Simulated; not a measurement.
# BSiN+ (doublet): one geometry, many settings

What do other methods and options give for BSiN+ (doublet) at this geometry, and how long do they take?

Program: an electronic-structure code, Gaussian basis. Level of theory: the settings change from run to run. These are calculated values, not measurements.

22 further runs of the same task are left out: 2 for a known fault of the program, 10 that didn't finish, 10 set aside as unsound or not needed.

### Step 1. The system

The geometry is a PBE0/def2-TZVP stationary point (not a proven minimum) of the parent state, kept for this charge and spin.

3 atoms, charge 1, spin multiplicity 2.

Atoms are counted from 1 here; the program's logs count them from 0.

Bond lengths: B1–N2 1.366 Å, N2–Si3 1.578 Å. Angles: B1–N2–Si3 180.0°.

As a file:

```xyz
3

B     0.0000    0.0000    1.4367
N     0.0000    0.0000    0.0705
Si    0.0000    0.0000   -1.5072
```

### Step 2. HF/6-31G

Contents of in.yaml:

```yaml
crystal:
  periodic: [false, false, false]
  atoms:
    - {symbol: B, position_ang: [0.000000, 0.000000, 1.436730]}
    - {symbol: N, position_ang: [0.000000, 0.000000, 0.070506]}
    - {symbol: Si, position_ang: [0.000000, 0.000000, -1.507236]}
basis:
  gaussian: {orbitals: 6-31G}
total_charge: 1
magnetization: {spin_polarized: false, initial_magnetization: 1}
hamiltonian: {xc: hf}
scf: {lower_state_search: light}
output: {orbitals: {seedname: orbitals}}
```

Launch:

```bash
$ dft run in.yaml --threads 1 --pin off --events-out ev --progress --plain --max-ram 2393MiB
```

What it wrote:

```text
Functional definition: HF
  name "HF"
  cite "Fock, Z. Phys. 61, 126 (1930) doi:10.1007/BF01340294"
  parent pbe
  exchange = exact_x
  correlation = 0
398 factors; integrals over basis functions are off by at most 1.0e-4 eV
mean field evaluation 1: about -9994.6937 eV, gradient 6.3e1 eV
mean field evaluation 2: about -9994.7942 eV, gradient 6.3e1 eV
mean field evaluation 4: about -10004.8640 eV, gradient 5.4e0 eV
mean field evaluation 8: about -10005.1239 eV, gradient 1.7e-1 eV
mean field evaluation 16: about -9923.0720 eV, gradient 1.0e2 eV
mean field evaluation 32: about -10001.4552 eV, gradient 1.0e0 eV
mean field -10005.12407906 eV, -367.6815281888 hartree, gradient 8.2e-6 eV, S^2 0.750000; 0 other end points of the search recorded, 0 dependent functions left out
reference -10005.12407906 eV, -367.6815281888 hartree; 13, 12 occupied and 18, 19 virtual orbitals, 398 factors
Total energy: -10005.12407906 eV, -367.6815281888 hartree
```

Run time: 1.7 s. Hardware: 1 thread of Intel Xeon at 2.50GHz, shared host.

### Step 3. NEVPT4(SD)(1,5)/STO-3G

Contents of in.yaml:

```yaml
crystal:
  periodic: [false, false, false]
  atoms:
    - {symbol: B, position_ang: [0.000000, 0.000000, 1.436730]}
    - {symbol: N, position_ang: [0.000000, 0.000000, 0.070506]}
    - {symbol: Si, position_ang: [0.000000, 0.000000, -1.507236]}
basis:
  gaussian: {orbitals: STO-3G}
total_charge: 1
magnetization: {spin_polarized: false, initial_magnetization: 1}
correlation: {method: fic_nevpt4_sd, electrons: outside_noble_gas, active_space: {window: {electrons: 1, orbitals: 5}, states: [{multiplicity: 2, weights: [0.5, 0.5, 1, 0.5]}], root: 0}}
```

Launched as before.

What it wrote, cut to the lines that bear on the results:

```text
Functional definition: HF
  name "HF"
  cite "Fock, Z. Phys. 61, 126 (1930) doi:10.1007/BF01340294"
  parent pbe
[...]
322 factors; integrals over basis functions are off by at most 4.2e-8 eV
[...]
mean field -9890.69649987 eV, -363.4763922155 hartree, gradient 1.8e-6 eV, S^2 0.750000; 5 other end points of the search recorded, 0 dependent functions left out
reference -9890.69649987 eV, -363.4763922155 hartree; 13, 12 occupied and 6, 7 virtual orbitals, 322 factors
state -9890.03258334 eV, -363.4519937329 hartree
state -9884.32255712 eV, -363.2421541397 hartree
state -9884.31611561 eV, -363.2419174186 hartree
state -9879.07062006 eV, -363.0491490127 hartree
state -9890.03258334 eV, -363.4519937329 hartree; corrected -9894.63140131 eV, -363.6209971760 hartree
state -9884.32255712 eV, -363.2421541397 hartree; corrected -9889.29960537 eV, -363.4250572893 hartree
state -9884.31611561 eV, -363.2419174186 hartree; corrected -9889.29714810 eV, -363.4249669865 hartree
state -9879.07062006 eV, -363.0491490127 hartree; corrected -11607.42827673 eV, -426.5651213724 hartree
an earlier search ended where averaged states of different weights were degenerate, so these states were given the mean of their weights and the orbitals were optimised with it; in the result, neighbours among these states lie up to 6.4e-3 eV apart
WARN: 1 active orbitals are nearly empty or full. The corrections depend on them more than the energy does, and are more stable in an active space without them
WARN: the results are in doubt because a perturber of the state at -9879.07062006 eV, -363.0491490127 hartree has the amplitude 84.83; its orbitals belong in the active space
Total energy: -9894.63140131 eV, -363.6209971760 hartree
In doubt: a perturber of the state at -9879.07062006 eV, -363.0491490127 hartree has the amplitude 84.83; its orbitals belong in the active space
```

Run time: 8 s. Hardware: 1 thread of Intel Xeon at 2.50GHz, shared host.

From the report: 1 determinant; active occupations (of the averaged states) 0.30, 0.30, 0.20, 0.20, 0.00. The program marks this result as in doubt; its last lines say why.

### Step 4. CCSDT(Q) on UHF/STO-3G

Contents of in.yaml:

```yaml
crystal:
  periodic: [false, false, false]
  atoms:
    - {symbol: B, position_ang: [0.000000, 0.000000, 1.436730]}
    - {symbol: N, position_ang: [0.000000, 0.000000, 0.070506]}
    - {symbol: Si, position_ang: [0.000000, 0.000000, -1.507236]}
basis:
  gaussian: {orbitals: STO-3G}
total_charge: 1
magnetization: {spin_polarized: true, initial_magnetization: 1}
correlation: {method: ccsdt_q, electrons: valence}
scf: {lower_state_search: off}
```

The command is unchanged.

What it wrote, cut to the lines that bear on the results:

```text
Functional definition: HF
  name "HF"
  cite "Fock, Z. Phys. 61, 126 (1930) doi:10.1007/BF01340294"
  parent pbe
[...]
322 factors; integrals over basis functions are off by at most 4.2e-8 eV
[...]
mean field -9890.79320001 eV, -363.4799458799 hartree, gradient 2.7e-6 eV, S^2 0.796439; 0 other end points of the search recorded, 0 dependent functions left out
7 core orbitals not correlated: weight in the atoms' cores, before any rotation towards them, 1.000 or more for the frozen orbitals, at most 0.000 for the correlated occupied ones
reference -9890.79320001 eV, -363.4799458799 hartree; 6, 5 occupied and 6, 7 virtual orbitals, 322 factors
second order -3.56682753 eV of doubles, -0.00000000 eV of singles
cycle   1  -3.51431749 eV  change    5.3e-2 eV  update   1.4e-1
[...]
cycle  23  -4.28077386 eV  change   -3.3e-7 eV  update   1.5e-7
perturbative correction -0.01228157 eV, -0.0004513394 hartree
Total energy: -9895.08625544 eV, -363.6377127572 hartree
Checks for a lower state left out: stability, starts, cluster_reference, orbital_swaps, neighbouring_geometries, increment
```

Run time: 11 s. Hardware: 1 thread of Intel Xeon at 2.50GHz, shared host.

From the report: ⟨S²⟩ of the determinant 0.796 (pure doublet: 0.75); correlation -4.2931 eV; T1 0.027; largest double amplitude 0.09.

### Step 5. CCSD on UHF/6-31G*

Changes to in.yaml since step 4:

```diff
@@ -7,6 +7,8 @@
 basis:
-  gaussian: {orbitals: STO-3G}
+  gaussian: {orbitals: "6-31G*"}
 total_charge: 1
 magnetization: {spin_polarized: true, initial_magnetization: 1}
-correlation: {method: ccsdt_q, electrons: valence}
+hamiltonian: {pseudopotentials: {relativity: none}}
+correlation: {method: ccsd, electrons: outside_noble_gas}
+accuracy: high
 scf: {lower_state_search: off}
```

The command is unchanged.

What it wrote, cut to the lines that bear on the results:

```text
Functional definition: HF
  name "HF"
  cite "Fock, Z. Phys. 61, 126 (1930) doi:10.1007/BF01340294"
  parent pbe
[...]
895 factors; integrals over basis functions are off by at most 3.2e-9 eV
[...]
mean field -10006.71333886 eV, -367.7399324092 hartree, gradient 5.5e-8 eV, S^2 0.767389; 0 other end points of the search recorded, 0 dependent functions left out
7 core orbitals not correlated: weight in the atoms' cores, before any rotation towards them, 1.000 or more for the frozen orbitals, at most 0.000 for the correlated occupied ones
reference -10006.71333886 eV, -367.7399324092 hartree; 6, 5 occupied and 36, 37 virtual orbitals, 895 factors
second order -7.04581078 eV of doubles, -0.00000000 eV of singles
cycle   1  -7.15453679 eV  change   -1.1e-1 eV  update   9.5e-2
[...]
cycle  26  -7.55032481 eV  change  -4.4e-10 eV  update  5.4e-10
Total energy: -10014.26366367 eV, -368.0174017281 hartree
Checks for a lower state left out: stability, starts, cluster_reference, orbital_swaps, neighbouring_geometries, increment
```

Wall time 12 s (1 thread of Intel Xeon at 2.50GHz, shared host).

From the report: ⟨S²⟩ of the determinant 0.767 (pure doublet: 0.75); correlation -7.5503 eV; T1 0.022; largest double amplitude 0.07.

### Step 6. CCSD on UHF/6-31G

Changes to in.yaml since step 5:

```diff
@@ -7,8 +7,5 @@
 basis:
-  gaussian: {orbitals: "6-31G*"}
+  gaussian: {orbitals: 6-31G}
 total_charge: 1
 magnetization: {spin_polarized: true, initial_magnetization: 1}
-hamiltonian: {pseudopotentials: {relativity: none}}
 correlation: {method: ccsd, electrons: outside_noble_gas}
-accuracy: high
-scf: {lower_state_search: off}
```

Launched as before.

What it wrote, cut to the lines that bear on the results:

```text
Functional definition: HF
  name "HF"
  cite "Fock, Z. Phys. 61, 126 (1930) doi:10.1007/BF01340294"
  parent pbe
[...]
398 factors; integrals over basis functions are off by at most 1.0e-4 eV
[...]
mean field -10005.17489731 eV, -367.6833957251 hartree, gradient 2.6e-6 eV, S^2 0.768337; 1 other end points of the search recorded, 0 dependent functions left out
determinant -10005.17489731 eV, -367.6833957251 hartree, with singles and doubles -10010.19867342 eV, -367.8680160919 hartree
determinant -10001.74821282 eV, -367.5574673928 hartree, with singles and doubles -10006.40886410 eV, -367.7287431680 hartree
7 core orbitals not correlated: weight in the atoms' cores, before any rotation towards them, 1.000 or more for the frozen orbitals, at most 0.000 for the correlated occupied ones
reference -10005.17489731 eV, -367.6833957251 hartree; 6, 5 occupied and 18, 19 virtual orbitals, 398 factors
second order -4.66537293 eV of doubles, -0.00000000 eV of singles
cycle   1  -5.02407569 eV  change   -3.0e-4 eV  update   1.5e-3
[...]
cycle   7  -5.02543641 eV  change   -3.8e-7 eV  update   4.9e-6
Total energy: -10010.20033373 eV, -367.8680771069 hartree
```

Run time: 12 s. Hardware: 1 thread of Intel Xeon at 2.50GHz, shared host.

From the report: ⟨S²⟩ of the determinant 0.768 (pure doublet: 0.75); correlation -5.0254 eV; T1 0.024; largest double amplitude 0.08.

### Step 7. CISD/STO-3G

Contents of in.yaml:

```yaml
crystal:
  periodic: [false, false, false]
  atoms:
    - {symbol: B, position_ang: [0.000000, 0.000000, 1.436730]}
    - {symbol: N, position_ang: [0.000000, 0.000000, 0.070506]}
    - {symbol: Si, position_ang: [0.000000, 0.000000, -1.507236]}
basis:
  gaussian: {orbitals: STO-3G}
total_charge: 1
magnetization: {spin_polarized: false, initial_magnetization: 1}
correlation: {active_space: {ras: {orbitals: [5, 1, 6], electrons: 11, max_holes: 2, max_particles: 2}, fixed_orbitals: true}}
```

Launched as before.

What it wrote:

```text
Functional definition: HF
  name "HF"
  cite "Fock, Z. Phys. 61, 126 (1930) doi:10.1007/BF01340294"
  parent pbe
  exchange = exact_x
  correlation = 0
225 factors; integrals over basis functions are off by at most 5.0e-5 eV
mean field evaluation 1: about -9883.4730 eV, gradient 4.0e1 eV
mean field evaluation 2: about -9883.5095 eV, gradient 4.0e1 eV
mean field evaluation 4: about -9890.5402 eV, gradient 3.5e0 eV
mean field evaluation 8: about -9890.7031 eV, gradient 5.9e-2 eV
mean field evaluation 16: about -9887.2445 eV, gradient 1.5e-1 eV
mean field evaluation 32: about -9887.2447 eV, gradient 3.9e-4 eV
mean field -9890.69640860 eV, -363.4763888614 hartree, gradient 1.8e-6 eV, S^2 0.750000; 5 other end points of the search recorded, 0 dependent functions left out
reference -9890.69640860 eV, -363.4763888614 hartree; 13, 12 occupied and 6, 7 virtual orbitals, 225 factors
state -9894.47927658 eV, -363.6154066953 hartree
Total energy: -9894.47927658 eV, -363.6154066953 hartree
```

Run time: 3.1 s. Hardware: 1 thread of Intel Xeon at 2.50GHz, shared host.

From the report: 668 determinants.

### Step 8. CCSD on UHF/cc-pVDZ

Contents of in.yaml:

```yaml
crystal:
  periodic: [false, false, false]
  atoms:
    - {symbol: B, position_ang: [0.000000, 0.000000, 1.436730]}
    - {symbol: N, position_ang: [0.000000, 0.000000, 0.070506]}
    - {symbol: Si, position_ang: [0.000000, 0.000000, -1.507236]}
basis:
  gaussian: {orbitals: cc-pVDZ}
total_charge: 1
magnetization: {spin_polarized: true, initial_magnetization: 1}
correlation: {method: ccsd, electrons: all}
```

Same command.

What it wrote, cut to the lines that bear on the results:

```text
Functional definition: HF
  name "HF"
  cite "Fock, Z. Phys. 61, 126 (1930) doi:10.1007/BF01340294"
  parent pbe
[...]
454 factors; integrals over basis functions are off by at most 1.1e-3 eV
[...]
mean field -10007.09974012 eV, -367.7541323935 hartree, gradient 9.9e-6 eV, S^2 0.767635; 4 other end points of the search recorded, 0 dependent functions left out
determinant -10007.09974012 eV, -367.7541323935 hartree, with singles and doubles -10014.89719352 eV, -368.0406835206 hartree
determinant -10003.73119512 eV, -367.6303406481 hartree, with singles and doubles -10010.86613159 eV, -367.8925447272 hartree
determinant -10003.73044674 eV, -367.6303131458 hartree, with singles and doubles -10011.35014852 eV, -367.9103320212 hartree
reference -10007.09974012 eV, -367.7541323935 hartree; 13, 12 occupied and 33, 34 virtual orbitals, 454 factors
second order -7.30828852 eV of doubles, -0.00000000 eV of singles
cycle   1  -7.79818599 eV  change   -7.3e-4 eV  update   1.4e-3
[...]
cycle   7  -7.79917638 eV  change    6.3e-6 eV  update   7.5e-6
Total energy: -10014.89891649 eV, -368.0407468388 hartree
```

Wall time 31 s (1 thread of Intel Xeon at 2.50GHz, shared host).

From the report: ⟨S²⟩ of the determinant 0.768 (pure doublet: 0.75); correlation -7.7992 eV; T1 0.014; largest double amplitude 0.07.

### Step 9. CISDTQ/STO-3G

Contents of in.yaml:

```yaml
crystal:
  periodic: [false, false, false]
  atoms:
    - {symbol: B, position_ang: [0.000000, 0.000000, 1.436730]}
    - {symbol: N, position_ang: [0.000000, 0.000000, 0.070506]}
    - {symbol: Si, position_ang: [0.000000, 0.000000, -1.507236]}
basis:
  gaussian: {orbitals: STO-3G}
total_charge: 1
magnetization: {spin_polarized: false, initial_magnetization: 1}
correlation: {active_space: {ras: {orbitals: [5, 1, 6], electrons: 11, max_holes: 4, max_particles: 4}, fixed_orbitals: true}}
```

The command is unchanged.

What it wrote:

```text
Functional definition: HF
  name "HF"
  cite "Fock, Z. Phys. 61, 126 (1930) doi:10.1007/BF01340294"
  parent pbe
  exchange = exact_x
  correlation = 0
225 factors; integrals over basis functions are off by at most 5.0e-5 eV
mean field evaluation 1: about -9883.4730 eV, gradient 4.0e1 eV
mean field evaluation 2: about -9883.5095 eV, gradient 4.0e1 eV
mean field evaluation 4: about -9890.5402 eV, gradient 3.5e0 eV
mean field evaluation 8: about -9890.7031 eV, gradient 5.9e-2 eV
mean field evaluation 16: about -9887.2445 eV, gradient 1.5e-1 eV
mean field evaluation 32: about -9887.2447 eV, gradient 3.9e-4 eV
mean field -9890.69640860 eV, -363.4763888614 hartree, gradient 1.8e-6 eV, S^2 0.750000; 5 other end points of the search recorded, 0 dependent functions left out
reference -9890.69640860 eV, -363.4763888614 hartree; 13, 12 occupied and 6, 7 virtual orbitals, 225 factors
state -9895.04659681 eV, -363.6362553293 hartree
Total energy: -9895.04659681 eV, -363.6362553293 hartree
```

Wall time 8.5 s (1 thread of Intel Xeon at 2.50GHz, shared host).

From the report: 29,268 determinants.

### Step 10. CCSD(T) on UHF/def2-SVP

Contents of in.yaml:

```yaml
crystal:
  periodic: [false, false, false]
  atoms:
    - {symbol: B, position_ang: [0.000000, 0.000000, 1.436730]}
    - {symbol: N, position_ang: [0.000000, 0.000000, 0.070506]}
    - {symbol: Si, position_ang: [0.000000, 0.000000, -1.507236]}
basis:
  gaussian: {orbitals: def2-SVP}
total_charge: 1
magnetization: {spin_polarized: true, initial_magnetization: 1}
correlation: {method: ccsd_t, electrons: all}
accuracy: high
```

The command is unchanged.

What it wrote, cut to the lines that bear on the results:

```text
Functional definition: HF
  name "HF"
  cite "Fock, Z. Phys. 61, 126 (1930) doi:10.1007/BF01340294"
  parent pbe
[...]
864 factors; integrals over basis functions are off by at most 3.5e-9 eV
[...]
mean field -10002.84299284 eV, -367.5976998164 hartree, gradient 6.1e-8 eV, S^2 0.767227; 5 other end points of the search recorded, 0 dependent functions left out
determinant -10002.84299284 eV, -367.5976998164 hartree, with singles and doubles -10010.66197747 eV, -367.8850422017 hartree
determinant -9999.49902136 eV, -367.4748111310 hartree, with singles and doubles -10006.64651830 eV, -367.7374767990 hartree
reference -10002.84299284 eV, -367.5976998164 hartree; 13, 12 occupied and 33, 34 virtual orbitals, 864 factors
second order -7.32295162 eV of doubles, -0.00000000 eV of singles
cycle   1  -7.81974933 eV  change   -7.6e-4 eV  update   1.4e-3
[...]
cycle  19  -7.82074488 eV  change  -3.6e-10 eV  update   2.0e-9
perturbative correction -0.36436419 eV, -0.0133901371 hartree
Total energy: -10011.02810191 eV, -367.8984970268 hartree
```

Run time: 49 s. Hardware: 1 thread of Intel Xeon at 2.50GHz, shared host.

From the report: ⟨S²⟩ of the determinant 0.767 (pure doublet: 0.75); correlation -8.1851 eV; T1 0.014; largest double amplitude 0.08.

### Step 11. All runs side by side

 † marks a result that the program doubts.

```
                                               level         correlated  functions  energy (eV)   time
                                            HF/6-31G                            31  -10005.1241  1.7 s
NEVPT4(SD)(1,5)/STO-3G (lowest root of an average) †  outside noble gas         19   -9894.6314    8 s
                              CCSDT(Q) on UHF/STO-3G            valence         19   -9895.0863   11 s
                                  CCSD on UHF/6-31G*  outside noble gas         49  -10014.2637   12 s
                                   CCSD on UHF/6-31G  outside noble gas         31  -10010.2003   12 s
                                         CISD/STO-3G  outside noble gas         19   -9894.4793  3.1 s
                                 CCSD on UHF/cc-pVDZ                all         46  -10014.8989   31 s
                                       CISDTQ/STO-3G  outside noble gas         19   -9895.0466  8.5 s
                             CCSD(T) on UHF/def2-SVP                all         46  -10011.0281   49 s
```

### Step 12. Outcome

| quantity | value |
| --- | --- |
| runs | 9 |
| quickest | HF/6-31G, 1.7 s |
| slowest | CCSD(T) on UHF/def2-SVP, 49 s |

**Reading.** Total energies in different bases, with other cores or another treatment of relativity can't be set against each other. CCSD(T) on UHF/def2-SVP took 29 times as long as HF/6-31G; the jobs differ in more than the method.
